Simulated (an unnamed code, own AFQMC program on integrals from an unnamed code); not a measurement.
# CHB (singlet): AFQMC on the coupled-cluster ladder at distance B1–C2 = 1.464 Å, 6-31G

How near does AFQMC come to the top of the ladder for CHB (singlet)?

The runs use the unnamed code, Gaussian basis, and an in-house AFQMC program on its integrals; all values are calculated; 6-31G, frozen cores.

To be run: Full CI; PBE (unrestricted); CCSD(T) on RHF; r2SCAN (unrestricted); PBE0 (unrestricted); B3LYP (unrestricted); wB97M-V (unrestricted); B2PLYP (unrestricted); Full CI in the symmetry of the determinant; Full CI; CCSDT(Q) on RHF; CCSDTQ on RHF; Phaseless AFQMC, CISD trial on RHF; Phaseless AFQMC, single-determinant trial on RHF; Free-projection AFQMC, CISD trial on RHF; Free-projection AFQMC, CID trial on RHF; UHF; CCSD(T) on UHF; Full CI; CCSDT(Q) on UHF; CCSDTQ on UHF; Phaseless AFQMC, CISD trial on UHF; Phaseless AFQMC, single-determinant trial on UHF; Free-projection AFQMC, CISD trial on UHF.

27 further runs of the same task are left out: 4 for a known fault of the program, 5 that didn't finish, 18 set aside as unsound or not needed.

## Step 1: The system

The geometry derives from a PBE0/def2-TZVP stationary point (not a proven minimum). One bond is set to the value named and the two fragments are kept rigid.

3 atoms, charge 0, spin multiplicity 1.

Atoms are counted from 1 here; the program's logs count them from 0.

Bond lengths: B1–C2 1.464 Å, B1–H3 1.177 Å. Angles: C2–B1–H3 180.0°.

As a file:

```
B     0.0000    0.0000    0.0957
C     0.0000    0.0000   -1.3685
H     0.0000    0.0000    1.2728
```

## Step 2: Full CI

Input file in.yaml:

```yaml
crystal:
  periodic: [false, false, false]
  atoms:
    - {symbol: B, position_ang: [0.000000, 0.000000, 0.095674]}
    - {symbol: C, position_ang: [0.000000, 0.000000, -1.368483]}
    - {symbol: H, position_ang: [0.000000, 0.000000, 1.272810]}
basis:
  gaussian: {orbitals: 6-31G}
correlation: {method: fci, electrons: outside_noble_gas}
```

Command:

```console
$ dft run in.yaml --threads 1 --pin off --events-out ev --progress --plain --max-ram 16896MiB --backend cuda --devices 0, --max-vram 18GiB
```

Standard output (excerpt; [...] marks lines left out):

```text
Functional definition: HF
  name "HF"
  cite "Fock, Z. Phys. 61, 126 (1930) doi:10.1007/BF01340294"
  parent pbe
[...]
443 factors; integrals over basis functions are off by at most 8.5e-8 eV
[...]
mean field -1710.70612375 eV, -62.8672904895 hartree, gradient 2.3e-6 eV, S^2 0.000000; 5 other end points of the search recorded, 0 dependent functions left out; unrestricted orbitals would lower it
determinant -1710.70612375 eV, -62.8672904895 hartree, with singles and doubles -1714.45627490 eV, -63.0051060022 hartree
determinant -1707.21223113 eV, -62.7388923041 hartree, with singles and doubles -1712.22172311 eV, -62.9229877388 hartree
2 core orbitals not correlated: weight in the atoms' cores, before any rotation towards them, 1.000 or more for the frozen orbitals, at most 0.000 for the correlated occupied ones
reference -1710.70612375 eV, -62.8672904895 hartree; 4, 4 occupied and 14, 14 virtual orbitals, 443 factors
state -1714.67628061 eV, -63.0131910632 hartree
Total energy: -1714.67628061 eV, -63.0131910632 hartree
```

Wall time 17 s (1 × NVIDIA H100 80GB HBM3 with 1 thread of AMD EPYC 7R13 (Zen 3), shared host); peak host memory 1.5 GiB.

From the report: 2,340,352 determinants, symmetry A2.

## Step 3: PBE (unrestricted)

in.yaml: that of step 2 with these lines changed.

```diff
@@ -8,2 +8,4 @@
   gaussian: {orbitals: 6-31G}
-correlation: {method: fci, electrons: outside_noble_gas}
+magnetization: {spin_polarized: true, initial_magnetization: 0}
+hamiltonian: {xc: {name: PBE}}
+output: {orbitals: {seedname: orbitals}}
```

Command:

```console
$ dft run in.yaml --threads 1 --pin off --events-out ev --progress --plain --max-ram 5632MiB --backend cpu
```

Standard output (excerpt; [...] marks lines left out):

```text
Functional definition: PBE
  name "PBE"
  cite "Perdew, Burke & Ernzerhof, Phys. Rev. Lett. 77, 3865 (1996) doi:10.1103/PhysRevLett.77.3865"
  parent pbe
[...]
285 factors; integrals over basis functions are off by at most 2.2e-4 eV
[...]
mean field -1719.69063643 eV, -63.1974652405 hartree, gradient 2.5e-6 eV, S^2 1.000000; 15 other end points of the search recorded, 0 dependent functions left out
reference -1719.69065792 eV, -63.1974660302 hartree; 6, 6 occupied and 14, 14 virtual orbitals, 285 factors
Total energy: -1719.69065792 eV, -63.1974660302 hartree
```

Wall time 1.9 s (1 thread of AMD EPYC 7R13 (Zen 3), shared host); peak memory 1.5 GiB.

From the report: ⟨S²⟩ of the determinant 1.000 (pure singlet: 0.00). The determinant is far from a pure spin state, so its energy mixes those of several spin states (harmless only where they are near-degenerate, as at dissociation).

## Step 4: CCSD(T) on RHF

in.yaml: that of step 3 with these lines changed.

```diff
@@ -8,4 +8,3 @@
   gaussian: {orbitals: 6-31G}
-magnetization: {spin_polarized: true, initial_magnetization: 0}
-hamiltonian: {xc: {name: PBE}}
-output: {orbitals: {seedname: orbitals}}
+magnetization: {spin_polarized: false}
+correlation: {method: ccsd_t, electrons: outside_noble_gas, hamiltonian_folder: ham}
```

Command:

```console
$ dft run in.yaml --threads 1 --pin off --events-out ev --progress --plain --max-ram 16896MiB --backend cuda --devices 0, --max-vram 18GiB
```

Standard output (excerpt; [...] marks lines left out):

```text
Functional definition: HF
  name "HF"
  cite "Fock, Z. Phys. 61, 126 (1930) doi:10.1007/BF01340294"
  parent pbe
[...]
285 factors; integrals over basis functions are off by at most 2.2e-4 eV
[...]
mean field -1710.70610775 eV, -62.8672899015 hartree, gradient 2.3e-6 eV, S^2 0.000000; 5 other end points of the search recorded, 0 dependent functions left out; unrestricted orbitals would lower it
[...]
reference -1710.70610775 eV, -62.8672899015 hartree; 4, 4 occupied and 14, 14 virtual orbitals, 285 factors
second order -2.91502240 eV of doubles, -0.00000000 eV of singles
cycle   1  -3.75029731 eV  change   -1.5e-4 eV  update   2.8e-3
[...]
cycle  11  -3.75314313 eV  change   -3.3e-6 eV  update   4.8e-6
perturbative correction -0.11661473 eV, -0.0042855121 hartree
Total energy: -1714.57586560 eV, -63.0095008797 hartree
```

Wall time 4.2 s (1 × NVIDIA H100 80GB HBM3 with 1 thread of AMD EPYC 7R13 (Zen 3), shared host); peak host memory 1.5 GiB.

From the report: correlation -3.8698 eV; T1 0.014; largest double amplitude 0.17.

This run also writes the integrals to the folder ham.

## Step 5: r2SCAN (unrestricted)

in.yaml: that of step 4 with these lines changed.

```diff
@@ -8,3 +8,3 @@
   gaussian: {orbitals: 6-31G}
-magnetization: {spin_polarized: false}
-correlation: {method: ccsd_t, electrons: outside_noble_gas, hamiltonian_folder: ham}
+magnetization: {spin_polarized: true, initial_magnetization: 0}
+hamiltonian: {xc: {name: r2SCAN}}
```

Command:

```console
$ dft run in.yaml --threads 1 --pin off --events-out ev --progress --plain --max-ram 5632MiB --backend cpu
```

Standard output (excerpt; [...] marks lines left out):

```text
Functional definition: r2SCAN
  name "r2SCAN"
  cite "Furness, Kaplan, Ning, Perdew & Sun, J. Phys. Chem. Lett. 11, 8208 (2020) doi:10.1021/acs.jpclett.0c02405"
  cite "Furness, Kaplan, Ning, Perdew & Sun, J. Phys. Chem. Lett. 11, 9248 (2020) doi:10.1021/acs.jpclett.0c03077"
  parent r2scan
[...]
285 factors; integrals over basis functions are off by at most 2.2e-4 eV
[...]
mean field -1721.21400190 eV, -63.2534478890 hartree, gradient 5.5e-6 eV, S^2 1.000000; 13 other end points of the search recorded, 0 dependent functions left out
reference -1721.21400732 eV, -63.2534480881 hartree; 6, 6 occupied and 14, 14 virtual orbitals, 285 factors
Total energy: -1721.21400732 eV, -63.2534480881 hartree
```

Wall time 3.2 s (1 thread of AMD EPYC 7R13 (Zen 3), shared host); peak memory 1.5 GiB.

From the report: ⟨S²⟩ of the determinant 1.000 (pure singlet: 0.00). The determinant is far from a pure spin state, so its energy mixes those of several spin states (harmless only where they are near-degenerate, as at dissociation).

## Step 6: PBE0 (unrestricted)

in.yaml: that of step 5 with these lines changed.

```diff
@@ -9,2 +9,3 @@
 magnetization: {spin_polarized: true, initial_magnetization: 0}
-hamiltonian: {xc: {name: r2SCAN}}
+hamiltonian: {xc: {name: PBE0}}
+output: {orbitals: {seedname: orbitals}}
```

Same command.

Standard output (excerpt; [...] marks lines left out):

```text
Functional definition: PBE0
  name "PBE0"
  cite "Adamo & Barone, J. Chem. Phys. 110, 6158 (1999) doi:10.1063/1.478522"
  cite "Perdew, Burke & Ernzerhof, Phys. Rev. Lett. 77, 3865 (1996) doi:10.1103/PhysRevLett.77.3865"
  parent pbe
[...]
285 factors; integrals over basis functions are off by at most 2.2e-4 eV
[...]
mean field -1719.91352620 eV, -63.2056562887 hartree, gradient 1.1e-5 eV, S^2 1.000000; 6 other end points of the search recorded, 0 dependent functions left out
reference -1719.91354249 eV, -63.2056568872 hartree; 6, 6 occupied and 14, 14 virtual orbitals, 285 factors
Total energy: -1719.91354249 eV, -63.2056568872 hartree
```

Run time: 0.78 s. Hardware: 1 thread of AMD EPYC 7R13 (Zen 3), shared host; peak memory 1.5 GiB.

From the report: ⟨S²⟩ of the determinant 1.000 (pure singlet: 0.00). The determinant is far from a pure spin state, so its energy mixes those of several spin states (harmless only where they are near-degenerate, as at dissociation).

## Step 7: B3LYP (unrestricted)

in.yaml: that of step 6 with these lines changed.

```diff
@@ -9,3 +9,2 @@
 magnetization: {spin_polarized: true, initial_magnetization: 0}
-hamiltonian: {xc: {name: PBE0}}
-output: {orbitals: {seedname: orbitals}}
+hamiltonian: {xc: {name: B3LYP}}
```

The command is unchanged.

Standard output (excerpt; [...] marks lines left out):

```text
Functional definition: B3LYP
  name "B3LYP"
  cite "Stephens, Devlin, Chabalowski & Frisch, J. Phys. Chem. 98, 11623 (1994) doi:10.1021/j100096a001"
  cite "Becke, Phys. Rev. A 38, 3098 (1988) doi:10.1103/PhysRevA.38.3098"
  cite "Lee, Yang & Parr, Phys. Rev. B 37, 785 (1988) doi:10.1103/PhysRevB.37.785"
  cite "Vosko, Wilk & Nusair, Can. J. Phys. 58, 1200 (1980) doi:10.1139/p80-159"
[...]
285 factors; integrals over basis functions are off by at most 2.2e-4 eV
[...]
mean field -1722.56040112 eV, -63.3029271477 hartree, gradient 7.5e-6 eV, S^2 1.000000; 7 other end points of the search recorded, 0 dependent functions left out
reference -1722.56057063 eV, -63.3029333771 hartree; 6, 6 occupied and 14, 14 virtual orbitals, 285 factors
Total energy: -1722.56057063 eV, -63.3029333771 hartree
```

It took 0.84 s on 1 thread of AMD EPYC 7R13 (Zen 3), shared host; peak memory 1.5 GiB.

From the report: ⟨S²⟩ of the determinant 1.000 (pure singlet: 0.00). The determinant is far from a pure spin state, so its energy mixes those of several spin states (harmless only where they are near-degenerate, as at dissociation).

## Step 8: wB97M-V (unrestricted)

in.yaml: that of step 7 with these lines changed.

```diff
@@ -9,2 +9,3 @@
 magnetization: {spin_polarized: true, initial_magnetization: 0}
-hamiltonian: {xc: {name: B3LYP}}
+hamiltonian: {xc: {name: wB97M-V}}
+output: {orbitals: {seedname: orbitals}}
```

Same command.

Standard output (excerpt; [...] marks lines left out):

```text
Functional definition: wB97M-V
  name "wB97M-V"
  cite "Mardirossian & Head-Gordon, J. Chem. Phys. 144, 214110 (2016) doi:10.1063/1.4952647"
  cite "Becke, J. Chem. Phys. 107, 8554 (1997) doi:10.1063/1.475007"
  cite "Vydrov & Van Voorhis, J. Chem. Phys. 133, 244103 (2010) doi:10.1063/1.3521275"
  # Of w^i u^j: cxij and so on, Table III.
[...]
  gx(w, u) = 1 - cx + cx01*u + cx10*w
[...]
285 factors; integrals over basis functions are off by at most 2.2e-4 eV
91 factors; integrals over basis functions are off by at most 7.7e-6 eV
[...]
mean field -1721.42731988 eV, -63.2612871804 hartree, gradient 2.1e-5 eV, S^2 1.000000; 7 other end points of the search recorded, 0 dependent functions left out
reference -1721.42734153 eV, -63.2612879760 hartree; 6, 6 occupied and 14, 14 virtual orbitals, 285 factors
Total energy: -1721.42734153 eV, -63.2612879760 hartree
```

Run time: 2.5 s. Hardware: 1 thread of AMD EPYC 7R13 (Zen 3), shared host; peak memory 1.5 GiB.

From the report: ⟨S²⟩ of the determinant 1.000 (pure singlet: 0.00). The determinant is far from a pure spin state, so its energy mixes those of several spin states (harmless only where they are near-degenerate, as at dissociation).

## Step 9: B2PLYP (unrestricted)

in.yaml: that of step 8 with these lines changed.

```diff
@@ -9,3 +9,3 @@
 magnetization: {spin_polarized: true, initial_magnetization: 0}
-hamiltonian: {xc: {name: wB97M-V}}
-output: {orbitals: {seedname: orbitals}}
+hamiltonian: {xc: {name: B2PLYP}}
+correlation: {electrons: outside_noble_gas}
```

Launched as before.

Standard output (excerpt; [...] marks lines left out):

```text
Functional definition: B2PLYP
  name "B2PLYP"
  cite "Grimme, J. Chem. Phys. 124, 034108 (2006) doi:10.1063/1.2148954"
  cite "Becke, Phys. Rev. A 38, 3098 (1988) doi:10.1103/PhysRevA.38.3098"
  cite "Lee, Yang & Parr, Phys. Rev. B 37, 785 (1988) doi:10.1103/PhysRevB.37.785"
[...]
285 factors; integrals over basis functions are off by at most 2.2e-4 eV
[...]
mean field -1718.85073779 eV, -63.1665995349 hartree, gradient 4.5e-7 eV, S^2 1.000000; 7 other end points of the search recorded, 0 dependent functions left out
2 core orbitals not correlated: weight in the atoms' cores, before any rotation towards them, 1.000 or more for the frozen orbitals, at most 0.000 for the correlated occupied ones
reference -1718.85084702 eV, -63.1666035492 hartree; 4, 4 occupied and 14, 14 virtual orbitals, 285 factors
second order -3.46492522 eV of doubles, -0.00000000 eV of singles
Total energy: -1719.78637683 eV, -63.2009836356 hartree
```

It took 0.9 s on 1 thread of AMD EPYC 7R13 (Zen 3), shared host; peak memory 1.5 GiB.

From the report: ⟨S²⟩ of the determinant 1.000 (pure singlet: 0.00). The determinant is far from a pure spin state, so its energy mixes those of several spin states (harmless only where they are near-degenerate, as at dissociation).

## Step 10: Full CI in the symmetry of the determinant

Input file in.yaml:

```yaml
crystal:
  periodic: [false, false, false]
  atoms:
    - {symbol: B, position_ang: [0.000000, 0.000000, 0.095674]}
    - {symbol: C, position_ang: [0.000000, 0.000000, -1.368483]}
    - {symbol: H, position_ang: [0.000000, 0.000000, 1.272810]}
basis:
  gaussian: {orbitals: 6-31G, occupation: {up: {"A1": 5, "B1": 1}, down: {"A1": 5, "B1": 1}}}
correlation: {method: fci, electrons: outside_noble_gas}
```

Command:

```console
$ dft run in.yaml --threads 1 --pin off --events-out ev --progress --plain --max-ram 16896MiB --backend cuda --devices 0, --max-vram 18GiB
```

Standard output (excerpt; [...] marks lines left out):

```text
Functional definition: HF
  name "HF"
  cite "Fock, Z. Phys. 61, 126 (1930) doi:10.1007/BF01340294"
  parent pbe
[...]
443 factors; integrals over basis functions are off by at most 8.5e-8 eV
[...]
mean field -1710.70612375 eV, -62.8672904895 hartree, gradient 2.2e-6 eV, S^2 0.000000; 0 other end points of the search recorded, 0 dependent functions left out; unrestricted orbitals would lower it
2 core orbitals not correlated: weight in the atoms' cores, before any rotation towards them, 1.000 or more for the frozen orbitals, at most 0.000 for the correlated occupied ones
reference -1710.70612375 eV, -62.8672904895 hartree; 4, 4 occupied and 14, 14 virtual orbitals, 443 factors
state -1714.67628061 eV, -63.0131910631 hartree
Total energy: -1714.67628061 eV, -63.0131910631 hartree
```

It took 7.5 s on 1 × NVIDIA H100 80GB HBM3 with 1 thread of AMD EPYC 7R13 (Zen 3), shared host; peak host memory 1.5 GiB.

From the report: 2,341,648 determinants, symmetry A1.

## Step 11: Full CI

Input file in.yaml:

```yaml
hamiltonian:
  integrals:
    folder: ../ham
correlation: {method: fci}
```

The command is unchanged.

Standard output:

```text
Functional definition: HF
  name "HF"
  cite "Fock, Z. Phys. 61, 126 (1930) doi:10.1007/BF01340294"
  parent pbe
  exchange = exact_x
  correlation = 0
reference -1710.70610775 eV, -62.8672899015 hartree; 4, 4 occupied and 14, 14 virtual orbitals, 285 factors
state -1714.67625281 eV, -63.0131900415 hartree
Total energy: -1714.67625281 eV, -63.0131900415 hartree
```

Wall time 14 s (1 × NVIDIA H100 80GB HBM3 with 1 thread of AMD EPYC 7R13 (Zen 3), shared host); peak host memory 1.5 GiB.

From the report: 2,340,352 determinants.

## Step 12: CCSDT(Q) on RHF

Input file in.yaml:

```yaml
crystal:
  periodic: [false, false, false]
  atoms:
    - {symbol: B, position_ang: [0.000000, 0.000000, 0.095674]}
    - {symbol: C, position_ang: [0.000000, 0.000000, -1.368483]}
    - {symbol: H, position_ang: [0.000000, 0.000000, 1.272810]}
basis:
  gaussian: {orbitals: 6-31G}
magnetization: {spin_polarized: false}
correlation: {method: ccsdt_q, electrons: outside_noble_gas}
```

Same command.

Standard output (excerpt; [...] marks lines left out):

```text
Functional definition: HF
  name "HF"
  cite "Fock, Z. Phys. 61, 126 (1930) doi:10.1007/BF01340294"
  parent pbe
[...]
443 factors; integrals over basis functions are off by at most 8.5e-8 eV
[...]
mean field -1710.70612375 eV, -62.8672904895 hartree, gradient 2.3e-6 eV, S^2 0.000000; 5 other end points of the search recorded, 0 dependent functions left out; unrestricted orbitals would lower it
[...]
reference -1710.70612375 eV, -62.8672904895 hartree; 4, 4 occupied and 14, 14 virtual orbitals, 443 factors
second order -2.91504913 eV of doubles, -0.00000000 eV of singles
cycle   1  -3.39599423 eV  change   -4.8e-1 eV  update   7.7e-2
[...]
cycle  31  -3.91132665 eV  change    2.8e-7 eV  update   1.2e-7
perturbative correction -0.03247160 eV, -0.0011933092 hartree
Total energy: -1714.64992200 eV, -63.0122224020 hartree
```

Run time: 6.5 s. Hardware: 1 × NVIDIA H100 80GB HBM3 with 1 thread of AMD EPYC 7R13 (Zen 3), shared host; peak host memory 1.5 GiB.

From the report: correlation -3.9438 eV; T1 0.013; largest double amplitude 0.45.

## Step 13: CCSDTQ on RHF

in.yaml: that of step 12 with these lines changed.

```diff
@@ -9,2 +9,2 @@
 magnetization: {spin_polarized: false}
-correlation: {method: ccsdt_q, electrons: outside_noble_gas}
+correlation: {method: ccsdtq, electrons: outside_noble_gas}
```

Launched as before.

Standard output (excerpt; [...] marks lines left out):

```text
Functional definition: HF
  name "HF"
  cite "Fock, Z. Phys. 61, 126 (1930) doi:10.1007/BF01340294"
  parent pbe
[...]
443 factors; integrals over basis functions are off by at most 8.5e-8 eV
[...]
mean field -1710.70612375 eV, -62.8672904895 hartree, gradient 2.3e-6 eV, S^2 0.000000; 5 other end points of the search recorded, 0 dependent functions left out; unrestricted orbitals would lower it
[...]
reference -1710.70612375 eV, -62.8672904895 hartree; 4, 4 occupied and 14, 14 virtual orbitals, 443 factors
second order -2.91504913 eV of doubles, -0.00000000 eV of singles
cycle   1  -3.39599432 eV  change   -4.8e-1 eV  update   7.7e-2
[...]
cycle  27  -3.96700928 eV  change   -3.4e-7 eV  update   1.3e-7
WARN: these amplitudes may be one of several solutions (largest doubles amplitude 0.95, level shift 0.00 eV)
Total energy: -1714.67313303 eV, -63.0130753918 hartree
```

Wall time 9.5 s (1 × NVIDIA H100 80GB HBM3 with 1 thread of AMD EPYC 7R13 (Zen 3), shared host); peak host memory 1.5 GiB.

From the report: correlation -3.9670 eV; T1 0.013; largest double amplitude 0.95. The report flags that the cluster equations may have other roots.

[end of part 1 of 3]
